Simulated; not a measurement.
According to r²SCAN+D4 (plane waves, PAW), CaI2 in the CdI2 type structure (P-3m1) relaxes to a = 4.490 Å, c = 7.057 Å. Ca has 6 nearest neighbours from 3.14 Å (octahedral); I has 3 nearest neighbours from 3.14 Å (trigonal pyramidal). Its formation energy from the elements is -1.87 eV/atom, with no fitted shifts.

The Kohn–Sham gap is 4.02 eV (indirect). The valence maximum lies at Γ and the conduction minimum at M (3 equivalent valleys). HSE06 on the same cell gives 4.63 eV. Gap from r²SCAN+D4 with spin–orbit coupling: 3.73 eV. Electrons at the band edge weigh 0.35, 1.2, 3.3 mₑ (principal values). The hole mass is 0.33, 2.6, 2.6 mₑ (principal values).

Perturbation theory gives ε∞ = 3.60 (xx = yy), 3.30 (zz). Letting the ions move raises it to ε0 = 6.34 (xx = yy), 3.97 (zz). Born charges are Ca +2.14, I -1.07 e. The phonon dispersion is stable (no imaginary branch). Without the LO–TO term the highest mode at Γ lies at 6.17 THz. Bader charges are Ca +1.52, I -0.76 e.

Measured, for comparison: ΔH_f (eV/atom) -1.85 [room temperature; 298 K; as given in Amanda Wang, Ryan Kingsbury, Matthew McDermott et al., Scientific Reports (2021), doi:10.1038/s41598-021-94550-5] against -1.87. The calculation is for a static lattice.

The first step of the workflow began from a Materials Project structure, measured or hypothetical; the Crystallography Open Database files this formula in space group No. 164, but the cells were not matched. Its standing as an ambient phase is unchecked. The r²SCAN+D4 relaxation kept the symmetry of its start. The references are the lowest solids computed at this level, not always the standard phases. Spin–orbit coupling is left out wherever it is not named.

Potentials: the later of the program's two PAW sets.
